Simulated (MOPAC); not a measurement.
Input for MOPAC: PM3 on C2H4 (SMILES C=C).

```
PM3 1SCF PRECISE CHARGE=0 THREADS=1
C2H4

C     -0.25090016 1     0.35264647 1    -0.24717790 1
C      0.45170415 1    -0.72773257 1     0.05810753 1
H     -0.45368096 1     0.62767417 1    -1.27524542 1
H     -0.65277910 1     1.00820088 1     0.51588337 1
H      0.65674199 1    -1.00549288 1     1.08491109 1
H      0.85248910 1    -1.38091258 1    -0.70766871 1
```

The log:

```
*******************************************************************************
 **                                                                           **
 **                              MOPAC v23.2.5                                **
 **                                                                           **
 *******************************************************************************
 ** MOPAC's Digital Object Identifier: https://doi.org/10.5281/zenodo.6511958 **
 **                                                                           **
 ** Please cite the open-source release paper for use of this MOPAC version:  **
 ** J. E. Moussa and J. J. P. Stewart (2026)                                  **
 ** MOPAC: An open-source semiempirical molecular orbital program             **
 ** J. Open Source Softw., 11(119), 8025, https://doi.org/10.21105/joss.08025 **
 *******************************************************************************

                              PM3 CALCULATION RESULTS

 *******************************************************************************
 *  PM3        - The PM3 Hamiltonian to be used
 *
 *
 *
 *                 CHARGE ON SYSTEM = 0
 *
 *
 *
 *  PRECISE    - TIGHTER CRITERIA TO BE USED
 *  1SCF       - DO 1 SCF AND THEN STOP
 *  THREADS=1  - MULTI-THREADING NOT USED
 *  T=         - A TIME OF 172800.0 SECONDS REQUESTED
 *  DUMP=N     - RESTART FILE WRITTEN EVERY 7200.0 SECONDS REQUESTED
 *******************************************************************************
PM3 1SCF PRECISE CHARGE=0 THREADS=1
 C2H4

   ATOM   CHEMICAL          X               Y               Z
  NUMBER   SYMBOL      (ANGSTROMS)     (ANGSTROMS)     (ANGSTROMS)

     1       C         -0.25090016  *   0.35264647  *  -0.24717790  *
     2       C          0.45170415  *  -0.72773257  *   0.05810753  *
     3       H         -0.45368096  *   0.62767417  *  -1.27524542  *
     4       H         -0.65277910  *   1.00820088  *   0.51588337  *
     5       H          0.65674199  *  -1.00549288  *   1.08491109  *
     6       H          0.85248910  *  -1.38091258  *  -0.70766871  *



          CARTESIAN COORDINATES

    NO.       ATOM           X           Y           Z

     1         C         -0.2509      0.3526     -0.2472
     2         C          0.4517     -0.7277      0.0581
     3         H         -0.4537      0.6277     -1.2752
     4         H         -0.6528      1.0082      0.5159
     5         H          0.6567     -1.0055      1.0849
     6         H          0.8525     -1.3809     -0.7077

  H: (PM3): J. J. P. STEWART, J. COMP. CHEM. 10, 209 (1989).
  C: (PM3): J. J. P. STEWART, J. COMP. CHEM. 10, 209 (1989).

           Empirical Formula: C2 H4  =     6 atoms



      MOLECULAR POINT GROUP   :   D2h


      RHF CALCULATION, NO. OF DOUBLY OCCUPIED LEVELS = 6


 -------------------------------------------------------------------------------
 PM3 1SCF PRECISE CHARGE=0 THREADS=1
 C2H4



     1SCF WAS SPECIFIED, SO BFGS WAS NOT USED
     SCF FIELD WAS ACHIEVED


                              PM3 CALCULATION
                                                       MOPAC v23.2.5 Linux




          FINAL HEAT OF FORMATION =         16.79595 KCAL/MOL =      70.27425 KJ/MOL


          COSMO AREA              =         71.29 SQUARE ANGSTROMS
          COSMO VOLUME            =         53.03 CUBIC ANGSTROMS

          IONIZATION POTENTIAL    =         10.628773 EV
          HOMO LUMO ENERGIES (EV) =        -10.629  1.210
          NO. OF FILLED LEVELS    =          6
          MOLECULAR WEIGHT        =         28.0536         POINT GROUP:  D2h

          MOLECULAR DIMENSIONS (Angstroms)

            Atom       Atom       Distance
            H     6    H     4     3.07746
            H     5    H     3     2.95112
            H     3    C     1     0.00024


          SCF CALCULATIONS        =          1





   ATOM   CHEMICAL          X               Y               Z
  NUMBER   SYMBOL      (ANGSTROMS)     (ANGSTROMS)     (ANGSTROMS)

     1       C         -0.25090016  *   0.35264647  *  -0.24717790  *
     2       C          0.45170415  *  -0.72773257  *   0.05810753  *
     3       H         -0.45368096  *   0.62767417  *  -1.27524542  *
     4       H         -0.65277910  *   1.00820088  *   0.51588337  *
     5       H          0.65674199  *  -1.00549288  *   1.08491109  *
     6       H          0.85248910  *  -1.38091258  *  -0.70766871  *

                             CARTESIAN COORDINATES

   1    C       -0.250900160     0.352646470    -0.247177900
   2    C        0.451704150    -0.727732570     0.058107530
   3    H       -0.453680960     0.627674170    -1.275245420
   4    H       -0.652779100     1.008200880     0.515883370
   5    H        0.656741990    -1.005492880     1.084911090
   6    H        0.852489100    -1.380912580    -0.707668710


           Empirical Formula: C2 H4  =     6 atoms



      MOLECULAR POINT GROUP   :   D2h


                  EIGENVALUES
 -33.01221 -20.90464 -16.27712 -15.11350 -12.02804 -10.62877   1.21001   3.65084
   3.96041   4.17763   5.53082   5.69060


              NET ATOMIC CHARGES AND DIPOLE CONTRIBUTIONS

  ATOM NO.   TYPE          CHARGE      No. of ELECS.   s-Pop       p-Pop
    1          C          -0.155347        4.1553     1.18262     2.97273
    2          C          -0.155346        4.1553     1.18262     2.97273
    3          H           0.077528        0.9225     0.92247
    4          H           0.077818        0.9222     0.92218
    5          H           0.077814        0.9222     0.92219
    6          H           0.077532        0.9225     0.92247
 DIPOLE           X         Y         Z       TOTAL
 POINT-CHG.     0.000     0.000     0.001     0.001
 HYBRID         0.000    -0.000    -0.001     0.001
 SUM            0.000     0.000     0.000     0.001


          ATOMIC ORBITAL ELECTRON POPULATIONS

     Atom    s        px        py        pz
    1  C   1.18262   0.99065   0.97790   1.00418
    2  C   1.18262   0.99059   0.97794   1.00419
    3  H   0.92247
    4  H   0.92218
    5  H   0.92219
    6  H   0.92247

 **********************
 *                    *
 * JOB ENDED NORMALLY *
 *                    *
 **********************




 == MOPAC DONE ==
```

The run finished.

Cost: roughly 0.020 core-seconds.
